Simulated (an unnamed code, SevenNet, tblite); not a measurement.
How well does each level of theory give the lattice parameter c of 1T (CdI2-type) SnS2?

Reference value: 5.893 Å (measured, room temperature, not corrected to a static lattice; as tabulated in Lima et al. (2018), arXiv:1803.05430).

Question: What do GFN1-xTB, SevenNet-l3i5, LDA, PBE, PBEsol, PBE-D3(BJ), PBE-D4, rVV10, HSE06, LC-ωPBE, PBE0, PBE0-D4 give, and how far is each from the reference?

Answer: 
```json
[
 {"level (code)": "GFN1-xTB (tblite)", "value (Å)": "5.318", "difference (%)": "-9.76"},
 {"level (code)": "SevenNet-l3i5", "value (Å)": "6.708", "difference (%)": "+13.8"},
 {"level (code)": "LDA (unnamed code)", "value (Å)": "5.700", "difference (%)": "-3.28"},
 {"level (code)": "PBE (unnamed code)", "value (Å)": "6.983", "difference (%)": "+18.5"},
 {"level (code)": "PBEsol (unnamed code)", "value (Å)": "6.066", "difference (%)": "+2.94"},
 {"level (code)": "PBE-D3(BJ) (unnamed code)", "value (Å)": "5.808", "difference (%)": "-1.44"},
 {"level (code)": "PBE-D4 (unnamed code)", "value (Å)": "5.804", "difference (%)": "-1.51"},
 {"level (code)": "rVV10 (unnamed code)", "value (Å)": "5.837", "difference (%)": "-0.95"},
 {"level (code)": "HSE06 (unnamed code)", "value (Å)": "6.741", "difference (%)": "+14.4"},
 {"level (code)": "LC-ωPBE (unnamed code)", "value (Å)": "6.567", "difference (%)": "+11.4"},
 {"level (code)": "PBE0 (unnamed code)", "value (Å)": "6.757", "difference (%)": "+14.7"},
 {"level (code)": "PBE0-D4 (unnamed code)", "value (Å)": "5.817", "difference (%)": "-1.29"}
]
```

Leaving aside SevenNet-l3i5 (trained on PBE data, see below): The reference is not for a static lattice or low temperature, so close values are not ranked against it. Off by more than 1.75 %, or 2.45 % on the side where a correction would as a rule narrow the miss (bounds picked here): PBE (+18.5 %), PBE0 (+14.7 %), HSE06 (+14.4 %), LC-ωPBE (+11.4 %), GFN1-xTB (-9.76 %), LDA (-3.28 %), PBEsol (+2.94 %).

The measured value isn't corrected to a static lattice, so vibrations enter the comparison.  GFN1-xTB: the method was fitted mainly to molecules. GFN1-xTB: the run uses a supercell at the zone centre in place of a k mesh. SevenNet-l3i5: it was trained on PBE and PBE+U data without a dispersion term, and like PBE it gives far too long a c. LDA: LDA has no dispersion term either, though it tends to give short spacings of layers, chains or molecules. PBE: for a layered or molecular solid the relaxed cell lies over 5 % above the published volume, where the minimum can be shallow. PBE, PBEsol, HSE06, LC-ωPBE, PBE0: the cell comes from a level without a dispersion term, which matters for the spacing of layers, chains or molecules. Cutoffs and k meshes differ between the levels. The unnamed code's density-functional and Hartree–Fock values are scalar-relativistic unless marked +SOC, with PAW data made under PBE.

Machine-learned potentials (SevenNet-l3i5) are trained on DFT data: a solid inside that data is no test of them.

Differences are worked out from the printed values.

The unnamed code is a quantum-chemistry and plane-wave program.
